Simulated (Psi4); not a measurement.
# PBE/def2-TZVP run of OCS (carbonyl sulfide)

Aim: the vertical singlet–triplet gap of OCS (carbonyl sulfide) at PBE/def2-TZVP, from 2 runs. 

Program for the calculation: Psi4 1.11.

4 further runs of the same task are left out: 1 that didn't finish, 3 set aside as unsound or not needed.

**Measured values to compare with.**

NIST CCCBDB quotes, for the gas: dipole moment 0.71 D.

The runs below are set against these values where they give the same quantity.

### 1 The system as given

OCS: 3 atoms, total charge 0, spin state singlet. SMILES: `O=C=S`. The coordinates come from a PBE0-D4/def2-TZVP relaxation.

Bond lengths: O1–C2 1.152 Å, C2–S3 1.558 Å. Angles: O1–C2–S3 180.0°.

### 2 The energy at PBE/def2-TZVP

Contents of calc.dat:

```
memory 2200 MB

molecule molecule1 {
  0 1
  O      0.921990     0.684410     0.582150
  C      0.096740     0.071800     0.061080
  S     -1.018720    -0.756210    -0.643230
  symmetry c1
}

set {
  basis                def2-TZVP
  puream               true
  e_convergence        1e-09
  d_convergence        1e-08
  scf_type             pk
  dft_radial_points    99
  dft_spherical_points 590
}

e, wfn = energy("pbe", return_wfn=True)
oeprop(wfn, "WIBERG_LOWDIN_INDICES", "LOWDIN_CHARGES", "MULLIKEN_CHARGES")
```

Command:

```console
psi4 -i calc.dat -o calc.out -n 1
```

calc.out:

```text
Psi4 1.11 release

   => Loading Basis Set <=

    Name: DEF2-TZVP
    Role: ORBITAL
    Keyword: BASIS

         ---------------------------------------------------------
                                   SCF
                              RKS Reference
                        1 Threads,   2098 MiB Core
         ---------------------------------------------------------

  ==> Geometry <==

    Molecular point group: c1
    Full point group: C_inf_v

    Geometry (in Angstrom), charge = 0, multiplicity = 1:

       Center              X                  Y                   Z               Mass
    ------------   -----------------  -----------------  -----------------  -----------------
         O           -0.000013849669     0.000004121931     1.675378928447    15.994914619570
         C           -0.000013849669     0.000004121931     0.523058435051    12.000000000000
         S            0.000012126843    -0.000003609185    -1.034472992261    31.972071174400

  Running in c1 symmetry.

  Rotational constants: A = ************  B =      0.20460  C =      0.20460 [cm^-1]
  Rotational constants: A = ************  B =   6133.72182  C =   6133.72182 [MHz]
  Nuclear repulsion =   79.654995893813847

  Charge       = 0
  Multiplicity = 1
  Electrons    = 30
  Nalpha       = 15
  Nbeta        = 15

  ==> Algorithm <==

  SCF Algorithm Type is PK.
  DIIS enabled.
  MOM disabled.
  Fractional occupation disabled.
  Guess Type is SAD.
  Energy threshold   = 1.00e-09
  Density threshold  = 1.00e-08
  Integral threshold = 1.00e-12

  ==> Primary Basis <==

  Basis Set: DEF2-TZVP
    Blend: DEF2-TZVP
    Number of shells: 35
    Number of basis functions: 99
    Number of Cartesian functions: 114
    Spherical Harmonics?: true
    Max angular momentum: 3

  ==> DFT Potential <==

   => LibXC <=

    Version 7.1.2

   => Composite Functional: PBE <=

    PBE GGA Exchange-Correlation Functional

    Deriv               =              1
    GGA                 =           TRUE
    Meta                =          FALSE

    Exchange Hybrid     =          FALSE
    MP2 Hybrid          =          FALSE

   => Exchange Functionals <=

    1.0000     XC_GGA_X_PBE

   => Correlation Functionals <=

    1.0000     XC_GGA_C_PBE

   => LibXC Density Thresholds  <==

    XC_GGA_C_PBE:  1.00E-12
    XC_GGA_X_PBE:  1.00E-15

   => Molecular Quadrature <=

    Radial Scheme          =       TREUTLER
    Pruning Scheme         =           NONE
    Nuclear Scheme         =       TREUTLER

    Blocking Scheme        =         OCTREE
    BS radius alpha        =              1
    Pruning alpha          =              1
    Radial Points          =             99
    Spherical Points       =            590
    Total Points           =         165482
    Total Blocks           =           1295
    Max Points             =            255
    Max Functions          =             97
    Weights Tolerance      =       1.00E-15

  ==> Integral Setup <==

  Using in-core PK algorithm.
   Calculation information:
      Number of atoms:                   3
      Number of AO shells:              35
      Number of primitives:             67
      Number of atomic orbitals:       114
      Number of basis functions:        99

      Integral cutoff                 1.00e-12
      Number of threads:                 1

  Performing in-core PK
  Using 24507450 doubles for integral storage.
  We computed 182851 shell quartets total.
  Whereas there are 198765 unique shell quartets.

  ==> DiskJK: Disk-Based J/K Matrices <==

    J tasked:                  Yes
    K tasked:                   No
    wK tasked:                  No
    Memory [MiB]:             1173
    Schwarz Cutoff:          1E-12

  Cached 100.0% of DFT collocation blocks in 0.391 [GiB].

  Minimum eigenvalue in the overlap matrix is 7.4308669350E-04.
  Reciprocal condition number of the overlap matrix is 1.4179840027E-04.
    Using symmetric orthogonalization.

  ==> Pre-Iterations <==

  SCF Guess: Superposition of Atomic Densities via on-the-fly atomic UHF (no occupation information).

   -------------------------
    Irrep   Nso     Nmo
   -------------------------
     A         99      99
   -------------------------
    Total      99      99
   -------------------------

  ==> Iterations <==

                        Total Energy        Delta E     RMS |[F,P]|

   @RKS iter SAD:  -511.06312291897558   -5.11063e+02   0.00000e+00
   @RKS iter   1:  -511.06717577405078   -4.05286e-03   8.00800e-03 ADIIS/DIIS
   @RKS iter   2:  -509.79221324850272    1.27496e+00   1.73139e-02 ADIIS/DIIS
   @RKS iter   3:  -511.24044441027985   -1.44823e+00   4.29916e-03 ADIIS/DIIS
   @RKS iter   4:  -511.28552592780568   -4.50815e-02   2.77814e-03 ADIIS/DIIS
   @RKS iter   5:  -511.30715721028531   -2.16313e-02   1.33871e-03 ADIIS/DIIS
   @RKS iter   6:  -511.31727319620057   -1.01160e-02   1.02887e-04 ADIIS/DIIS
   @RKS iter   7:  -511.31731188432025   -3.86881e-05   3.64820e-05 DIIS
   @RKS iter   8:  -511.31731705170523   -5.16738e-06   7.04816e-06 DIIS
   @RKS iter   9:  -511.31731729055377   -2.38849e-07   3.02994e-07 DIIS
   @RKS iter  10:  -511.31731729079792   -2.44142e-10   1.42380e-07 DIIS
   @RKS iter  11:  -511.31731729090643   -1.08514e-10   4.99383e-09 DIIS
  Energy and wave function converged.

  ==> Post-Iterations <==

   Electrons on quadrature grid:
      Ntotal   =   29.9999999941 ; deviation = -5.932e-09

    Orbital Energies [Eh]
    ---------------------

    Doubly Occupied:

       1A    -88.077919     2A    -18.831440     3A    -10.028901
       4A     -7.705064     5A     -5.726607     6A     -5.719967
       7A     -5.719967     8A     -1.053556     9A     -0.753416
      10A     -0.492554    11A     -0.432139    12A     -0.432139
      13A     -0.426401    14A     -0.273276    15A     -0.273276

    Virtual:

      16A     -0.065860    17A     -0.065860    18A      0.006863
      19A      0.064548    20A      0.128434    21A      0.184027
      22A      0.184027    23A      0.255112    24A      0.267298
      25A      0.267298    26A      0.274945    27A      0.274945
      28A      0.363902    29A      0.396186    30A      0.396186
      31A      0.489358    32A      0.515094    33A      0.515094
      34A      0.615142    35A      0.615142    36A      0.674105
      37A      0.782438    38A      0.831643    39A      1.033584
      40A      1.033584    41A      1.117674    42A      1.316434
      43A      1.316434    44A      1.328879    45A      1.358967
      46A      1.358968    47A      1.397623    48A      1.397623
      49A      1.401323    50A      1.401323    51A      1.453615
      52A      1.559176    53A      1.559176    54A      1.701923
      55A      1.701923    56A      1.708913    57A      1.708913
      58A      1.740484    59A      1.894131    60A      1.894131
      61A      2.187161    62A      2.187161    63A      2.196604
      64A      2.263858    65A      2.541104    66A      2.541104
      67A      2.559474    68A      2.788596    69A      2.788596
      70A      2.803792    71A      2.803792    72A      2.890968
      73A      2.890968    74A      2.915857    75A      3.097262
      76A      3.097262    77A      3.275012    78A      3.713575
      79A      3.713575    80A      3.844713    81A      4.580922
      82A      4.976853    83A      4.976853    84A      5.373264
      85A      5.373264    86A      6.114128    87A      6.114128
      88A      6.234228    89A      6.234228    90A      6.357621
      91A      6.597505    92A      6.597505    93A      6.946414
      94A      8.688213    95A      8.688213    96A      9.183466
      97A     20.371561    98A     22.424317    99A     43.396751

    Final Occupation by Irrep:
              A
    DOCC [    15 ]
    NA   [    15 ]
    NB   [    15 ]

  @RKS Final Energy:  -511.31731729090643

   => Energetics <=

    Nuclear Repulsion Energy =             79.6549958938138474
    One-Electron Energy =                -862.0925827851552867
    Two-Electron Energy =                 310.4937542565562012
    DFT Exchange-Correlation Energy =     -39.3734846561211995
    Empirical Dispersion Energy =           0.0000000000000000
    VV10 Nonlocal Energy =                  0.0000000000000000
    Total Energy =                       -511.3173172909064306

Computation Completed

Properties will be evaluated at   0.000000,   0.000000,   0.000000 [a0]

Properties computed using the SCF density matrix

 Multipole Moments:

 ------------------------------------------------------------------------------------
     Multipole            Electronic (a.u.)      Nuclear  (a.u.)        Total (a.u.)
 ------------------------------------------------------------------------------------

 L = 1.  Multiply by 2.5417464519 to convert [e a0] to [Debye]
 Dipole X            :          0.0000001            0.0000003            0.0000003
 Dipole Y            :         -0.0000000           -0.0000001           -0.0000001
 Dipole Z            :         -0.2441069           -0.0192484           -0.2633553
 Magnitude           :                                                    0.2633553

 ------------------------------------------------------------------------------------

	total time  =          7 seconds =       0.12 minutes

Properties will be evaluated at   0.000000,   0.000000,   0.000000 [a0]
OEProp: No title given, name of density matrix used for the following properties is 'SCF density'
  Mulliken Charges: (a.u.)
   Center  Symbol    Alpha    Beta     Spin     Total
       1     O     4.04093  4.04093  0.00000 -0.08187
       2     C     2.89395  2.89395  0.00000  0.21210
       3     S     8.06512  8.06512  0.00000 -0.13023

   Total alpha = 15.00000, Total beta = 15.00000, Total charge =  0.00000

  Lowdin Charges: (a.u.)
   Center  Symbol    Alpha    Beta     Spin     Total
       1     O     3.87263  3.87263  0.00000  0.25474
       2     C     3.33609  3.33609  0.00000 -0.67218
       3     S     7.79128  7.79128  0.00000  0.41744

  Total alpha = 15.00000, Total beta = 15.00000, Total charge =  0.00000

  Wiberg Bond Indices using Orthogonal Lowdin Orbitals:

  Irrep: 1 Size: 3 x 3

                 1                   2                   3

    1     0.00000000000000     2.94393600103007     0.39462097888252
    2     2.94393600103007     0.00000000000000     2.80921785361318
    3     0.39462097888252     2.80921785361318     0.00000000000000

  Atomic Valences:

 #  #
 Irrep: 1
      1:    3.338556979912588
      2:    5.753153854643248
      3:    3.203838832495698

    Psi4 run time: 0:00:07.79
```

Run time: 9.3 s. Hardware: 1 thread of AMD EPYC 7B13 (Zen 3), shared host; peak memory 0.8 GiB.

(Part 1 of 2 ends here.)
